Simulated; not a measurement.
# NH3 (singlet): correlated methods under varied settings at scale of all distances = 1.778

What do other methods and options give for NH3 (singlet) at this geometry, and how long do they take?

The runs use an electronic-structure code, Gaussian basis; the settings change from run to run.

14 further runs of the same task are left out: 3 for a known fault of the program, 9 that didn't finish, 2 set aside as unsound or not needed.

## 1. The geometry

The geometry derives from a PBE0/def2-TZVP stationary point (not a proven minimum). All distances are scaled together.

4 atoms, charge 0, spin multiplicity 1.

Atoms are counted from 1 here; the program's logs count them from 0.

No contacts short enough for the rule that draws bonds.

## 2. BCCD on RHF/def2-mTZVP

The input, in.yaml:

```yaml
crystal:
  periodic: [false, false, false]
  atoms:
    - {symbol: N, position_ang: [0.000616, -0.000126, -0.118555]}
    - {symbol: H, position_ang: [1.668712, 0.023030, 0.557818]}
    - {symbol: H, position_ang: [-0.858064, 1.436998, 0.543188]}
    - {symbol: H, position_ang: [-0.819204, -1.458272, 0.546476]}
basis:
  gaussian: {orbitals: def2-mTZVP}
magnetization: {spin_polarized: false}
correlation: {method: bccd, electrons: valence}
accuracy: high
scf: {lower_state_search: off}
```

Launch:

```sh
$ dft run in.yaml --threads 1 --pin off --events-out ev --progress --plain --max-ram 2393MiB
```

Output:

```text
Functional definition: HF
  name "HF"
  cite "Fock, Z. Phys. 61, 126 (1930) doi:10.1007/BF01340294"
  parent pbe
  exchange = exact_x
  correlation = 0
these checks for a lower state are left out or cut short: stability, starts, cluster_reference, orbital_swaps, neighbouring_geometries, increment
520 factors; integrals over basis functions are off by at most 5.1e-9 eV
mean field evaluation 1: about -1515.6237 eV, gradient 2.0e1 eV
mean field evaluation 2: about -1515.6235 eV, gradient 2.0e1 eV
mean field evaluation 4: about -1516.8284 eV, gradient 1.3e0 eV
mean field evaluation 8: about -1516.8469 eV, gradient 1.4e-2 eV
mean field -1516.84686182 eV, -55.7430940160 hartree, gradient 8.7e-8 eV, S^2 0.000000; 0 other end points of the search recorded, 0 dependent functions left out
1 core orbitals not correlated: weight in the atoms' cores, before any rotation towards them, 1.000 or more for the frozen orbitals, at most 0.000 for the correlated occupied ones
reference -1516.84686182 eV, -55.7430940160 hartree; 4, 4 occupied and 23, 23 virtual orbitals, 520 factors
second order -7.69509515 eV of doubles, -0.00000000 eV of singles
cycle   1  -7.12314900 eV  change    5.7e-1 eV  update   1.8e-1
cycle   2  -7.86406824 eV  change   -7.4e-1 eV  update   1.2e-1
cycle   3  -8.34781781 eV  change   -4.8e-1 eV  update   6.4e-2
cycle   4  -8.58297604 eV  change   -2.4e-1 eV  update   3.9e-2
cycle   5  -8.67683768 eV  change   -9.4e-2 eV  update   1.7e-2
cycle   6  -8.70512079 eV  change   -2.8e-2 eV  update   8.7e-3
cycle   7  -8.69909301 eV  change    6.0e-3 eV  update   2.9e-3
cycle   8  -8.71317150 eV  change   -1.4e-2 eV  update   1.4e-3
cycle   9  -8.70962988 eV  change    3.5e-3 eV  update   7.4e-4
cycle  10  -8.71198374 eV  change   -2.4e-3 eV  update   3.6e-4
cycle  11  -8.71258519 eV  change   -6.0e-4 eV  update   1.2e-4
cycle  12  -8.71257807 eV  change    7.1e-6 eV  update   3.2e-5
cycle  13  -8.71260125 eV  change   -2.3e-5 eV  update   7.1e-6
cycle  14  -8.71259384 eV  change    7.4e-6 eV  update   1.6e-6
cycle  15  -8.71259542 eV  change   -1.6e-6 eV  update   4.8e-7
cycle  16  -8.71259500 eV  change    4.2e-7 eV  update   2.3e-7
cycle  17  -8.71259485 eV  change    1.5e-7 eV  update   1.4e-7
cycle  18  -8.71259462 eV  change    2.3e-7 eV  update   1.1e-7
cycle  19  -8.71259466 eV  change   -4.6e-8 eV  update   5.6e-8
cycle  20  -8.71259264 eV  change    2.0e-6 eV  update   3.2e-7
cycle  21  -8.71259253 eV  change    1.1e-7 eV  update   1.4e-7
cycle  22  -8.71259179 eV  change    7.4e-7 eV  update   7.7e-8
cycle  23  -8.71259168 eV  change    1.1e-7 eV  update   2.7e-8
cycle  24  -8.71259160 eV  change    7.9e-8 eV  update   1.3e-8
cycle  25  -8.71259162 eV  change   -1.8e-8 eV  update   7.9e-9
cycle  26  -8.71259161 eV  change    2.9e-9 eV  update   4.4e-9
cycle  27  -8.71259162 eV  change   -6.3e-9 eV  update   2.8e-9
cycle  28  -8.71259162 eV  change   -3.6e-9 eV  update   1.3e-9
cycle  29  -8.71259163 eV  change  -7.3e-10 eV  update  3.7e-10
Total energy: -1525.55945344 eV, -56.0632758526 hartree
Checks for a lower state left out: stability, starts, cluster_reference, orbital_swaps, neighbouring_geometries, increment
```

It took 0.42 s on 1 thread of Arm Neoverse V1, shared host.

From the report: correlation -8.7126 eV; largest double amplitude 0.19.

## 3. NEVPT2(8,6)/def2-SVP

Edit in.yaml of step 2 so:

```diff
@@ -8,6 +8,5 @@
 basis:
-  gaussian: {orbitals: def2-mTZVP}
-magnetization: {spin_polarized: false}
-correlation: {method: bccd, electrons: valence}
+  gaussian: {orbitals: def2-SVP}
+correlation: {method: sc_nevpt2, electrons: outside_noble_gas, active_space: {window: {electrons: 8, orbitals: 6}}}
 accuracy: high
-scf: {lower_state_search: off}
+output: {forces: true}
```

Launched as before.

Output:

```text
Functional definition: HF
  name "HF"
  cite "Fock, Z. Phys. 61, 126 (1930) doi:10.1007/BF01340294"
  parent pbe
  exchange = exact_x
  correlation = 0
595 factors; integrals over basis functions are off by at most 3.1e-9 eV
mean field evaluation 1: about -1514.0984 eV, gradient 1.8e1 eV
mean field evaluation 2: about -1514.0986 eV, gradient 1.8e1 eV
mean field evaluation 4: about -1515.0548 eV, gradient 1.3e0 eV
mean field evaluation 8: about -1515.0758 eV, gradient 1.8e-1 eV
mean field evaluation 16: about -1499.9897 eV, gradient 1.5e1 eV
mean field evaluation 32: about -1515.0771 eV, gradient 2.6e-8 eV
mean field -1515.07706369 eV, -55.6780551343 hartree, gradient 3.9e-8 eV, S^2 0.000000; 3 other end points of the search recorded, 0 dependent functions left out; unrestricted orbitals would lower it
reference -1515.07706369 eV, -55.6780551343 hartree; 5, 5 occupied and 24, 24 virtual orbitals, 595 factors
state -1519.18847839 eV, -55.8291468381 hartree
state -1519.18847839 eV, -55.8291468381 hartree; corrected -1522.67992886 eV, -55.9574552762 hartree
state -1519.18847818 eV, -55.8291468301 hartree
state -1519.18847818 eV, -55.8291468301 hartree; corrected -1522.67992869 eV, -55.9574552699 hartree
state -1519.18847839 eV, -55.8291468381 hartree; corrected -1522.67992886 eV, -55.9574552762 hartree
the orbitals are reached from a further start. From the first start the search ends at -1519.18846416 eV, -55.8291463150 hartree
the calculation of the forces begins
WARN: the results are in doubt because the forces break the atoms' symmetry
Total energy: -1522.67992886 eV, -55.9574552762 hartree
Atom 0 at     0.000616    -0.000126    -0.118555 Å, force    -0.685327    -1.201365     2.436744 eV/Å
Atom 1 at     1.668712     0.023030     0.557818 Å, force    -2.922072    -0.095013    -0.644675 eV/Å
Atom 2 at    -0.858064     1.436998     0.543188 Å, force     1.452467    -2.542305    -0.618921 eV/Å
Atom 3 at    -0.819204    -1.458272     0.546476 Å, force     2.154933     3.838683    -1.173148 eV/Å
Dipole moment:    -0.044121    -0.077195     0.160752 e Å
In doubt: the forces break the atoms' symmetry
```

It took 0.84 s on 1 thread of Arm Neoverse V1, shared host.

From the report: 225 determinants; active occupations 2.00, 2.00, 1.75, 1.72, 0.29, 0.24. The program marks this result as in doubt; its last lines say why.

## 4. CCSDT(Q)/B on UHF/6-31G

The input, in.yaml:

```yaml
crystal:
  periodic: [false, false, false]
  atoms:
    - {symbol: N, position_ang: [0.000616, -0.000126, -0.118555]}
    - {symbol: H, position_ang: [1.668712, 0.023030, 0.557818]}
    - {symbol: H, position_ang: [-0.858064, 1.436998, 0.543188]}
    - {symbol: H, position_ang: [-0.819204, -1.458272, 0.546476]}
basis:
  gaussian: {orbitals: 6-31G}
magnetization: {spin_polarized: true, initial_magnetization: 0}
hamiltonian: {pseudopotentials: {relativity: scalar}}
correlation: {method: ccsdt_q_b, electrons: outside_noble_gas}
```

The command is unchanged.

Output:

```text
Functional definition: HF
  name "HF"
  cite "Fock, Z. Phys. 61, 126 (1930) doi:10.1007/BF01340294"
  parent pbe
  exchange = exact_x
  correlation = 0
342 factors; integrals over basis functions are off by at most 6.5e-8 eV
mean field evaluation 1: about -1515.8394 eV, gradient 1.2e1 eV
mean field evaluation 2: about -1515.8386 eV, gradient 1.2e1 eV
mean field evaluation 4: about -1516.8139 eV, gradient 8.0e-1 eV
mean field evaluation 8: about -1516.8280 eV, gradient 1.9e-2 eV
mean field evaluation 16: about -1517.1880 eV, gradient 2.3e0 eV
mean field evaluation 32: about -1519.8625 eV, gradient 2.0e0 eV
mean field evaluation 64: about -1516.8280 eV, gradient 3.8e-4 eV
mean field evaluation 96: about -1520.0332 eV, gradient 1.4e-2 eV
mean field evaluation 128: about -1514.1888 eV, gradient 2.2e-1 eV
mean field evaluation 160: about -1514.7831 eV, gradient 3.1e-1 eV
mean field evaluation 192: about -1513.8804 eV, gradient 1.1e0 eV
mean field -1521.47745887 eV, -55.9132653190 hartree, gradient 1.4e-6 eV, S^2 2.335677; 6 other end points of the search recorded, 0 dependent functions left out
determinant -1521.47745887 eV, -55.9132653190 hartree, with singles and doubles -1523.89583865 eV, -56.0021391365 hartree
determinant -1520.03322877 eV, -55.8601908417 hartree, with singles and doubles -1523.89182189 eV, -56.0019915233 hartree
determinant -1521.47745887 eV, -55.9132653190 hartree, with singles and doubles -1524.08273411 eV, -56.0090074180 hartree
determinant -1520.03322877 eV, -55.8601908417 hartree, with singles and doubles -1524.43184370 eV, -56.0218369588 hartree
determinant -1519.57584927 eV, -55.8433824553 hartree, with singles and doubles -1523.89589627 eV, -56.0021412541 hartree
determinant -1519.57584927 eV, -55.8433824553 hartree, with singles and doubles -1524.23949531 eV, -56.0147682862 hartree
determinant -1516.82801335 eV, -55.7424013476 hartree, with singles and doubles -1524.26452219 eV, -56.0156880069 hartree
1 core orbitals not correlated: weight in the atoms' cores, before any rotation towards them, 1.000 or more for the frozen orbitals, at most 0.000 for the correlated occupied ones
reference -1521.47745887 eV, -55.9132653190 hartree; 4, 4 occupied and 10, 10 virtual orbitals, 342 factors
second order -1.19933923 eV of doubles, -0.00000000 eV of singles
cycle   1  -1.43171640 eV  change   -2.3e-1 eV  update   6.7e-2
cycle   2  -1.74386495 eV  change   -3.1e-1 eV  update   5.1e-2
cycle   3  -1.99637114 eV  change   -2.5e-1 eV  update   4.1e-2
cycle   4  -2.29558544 eV  change   -3.0e-1 eV  update   3.1e-2
cycle   5  -2.48246441 eV  change   -1.9e-1 eV  update   2.2e-2
cycle   6  -2.62021937 eV  change   -1.4e-1 eV  update   1.7e-2
cycle   7  -2.72035736 eV  change   -1.0e-1 eV  update   1.4e-2
cycle   8  -2.83515682 eV  change   -1.1e-1 eV  update   9.6e-3
cycle   9  -2.85722704 eV  change   -2.2e-2 eV  update   5.9e-3
cycle  10  -2.87864733 eV  change   -2.1e-2 eV  update   3.8e-3
cycle  11  -2.89218203 eV  change   -1.4e-2 eV  update   2.3e-3
cycle  12  -2.89755120 eV  change   -5.4e-3 eV  update   1.3e-3
cycle  13  -2.90072028 eV  change   -3.2e-3 eV  update   8.8e-4
cycle  14  -2.90003463 eV  change    6.9e-4 eV  update   5.5e-4
cycle  15  -2.89967010 eV  change    3.6e-4 eV  update   3.1e-4
cycle  16  -2.89881290 eV  change    8.6e-4 eV  update   1.9e-4
cycle  17  -2.89835727 eV  change    4.6e-4 eV  update   1.0e-4
cycle  18  -2.89809962 eV  change    2.6e-4 eV  update   5.5e-5
cycle  19  -2.89806431 eV  change    3.5e-5 eV  update   3.4e-5
cycle  20  -2.89818001 eV  change   -1.2e-4 eV  update   2.3e-5
cycle  21  -2.89830132 eV  change   -1.2e-4 eV  update   1.4e-5
cycle  22  -2.89840770 eV  change   -1.1e-4 eV  update   9.2e-6
cycle  23  -2.89844799 eV  change   -4.0e-5 eV  update   6.5e-6
cycle  24  -2.89846407 eV  change   -1.6e-5 eV  update   3.7e-6
cycle  25  -2.89846320 eV  change    8.7e-7 eV  update   2.0e-6
cycle  26  -2.89846474 eV  change   -1.5e-6 eV  update   1.0e-6
cycle  27  -2.89846371 eV  change    1.0e-6 eV  update   5.9e-7
cycle  28  -2.89846540 eV  change   -1.7e-6 eV  update   3.2e-7
cycle  29  -2.89846557 eV  change   -1.7e-7 eV  update   1.9e-7
cycle  30  -2.89846600 eV  change   -4.3e-7 eV  update   1.2e-7
cycle  31  -2.89846634 eV  change   -3.4e-7 eV  update   8.7e-8
cycle  32  -2.89846657 eV  change   -2.3e-7 eV  update   7.3e-8
perturbative correction -0.04564592 eV, -0.0016774565 hartree
WARN: the results are in doubt because among natural orbitals full CI differs from the method by -0.223 eV
Total energy: -1524.42157135 eV, -56.0214594572 hartree
Relativity: scalar
In doubt: among natural orbitals full CI differs from the method by -0.223 eV
```

Run time: 3.1 s. Hardware: 1 thread of Arm Neoverse V1, shared host.

From the report: ⟨S²⟩ of the determinant 2.336 (pure singlet: 0.00); correlation -2.9441 eV; T1 0.141; largest double amplitude 0.23. The determinant is far from a pure spin state, so its energy mixes those of several spin states (harmless only where they are near-degenerate, as at dissociation). The program marks this result as in doubt; its last lines say why.

[end of part 1 of 2]
